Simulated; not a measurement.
In DFT-PBEsol with PAW potentials, CsCl in the CsCl type structure (Pm-3m) relaxes to a = 4.068 Å. Cs has 8 nearest neighbours from 3.52 Å (cubic); Cl has 8 nearest neighbours from 3.52 Å (cubic). Its formation energy from the elements is -1.96 eV/atom, with no fitted shifts.

It is gapped at this level: 5.23 eV (direct). The valence maximum lies at Γ and the conduction minimum at Γ. HSE06 on the same cell gives 6.64 eV.

The bulk modulus is 18.5 GPa.

Measured, for comparison: B₀ (GPa) 18.2 [room temperature; as given in arXiv:1605.08080] against 18.5; ΔH_f (eV/atom) -2.29 [room temperature; 298 K; as given in McBride, Gordon, Reno, NASA TM-4513 (1993)] against -1.96. The calculation is for a static lattice.

The cell was relaxed with PBEsol under the symmetry of its start. The references are the lowest solids computed at this level, not always the standard phases (solids in place of the gases). Scalar-relativistic: spin–orbit coupling is off unless named, which matters more the heavier the elements.

Potentials: the later of the program's two PAW sets.
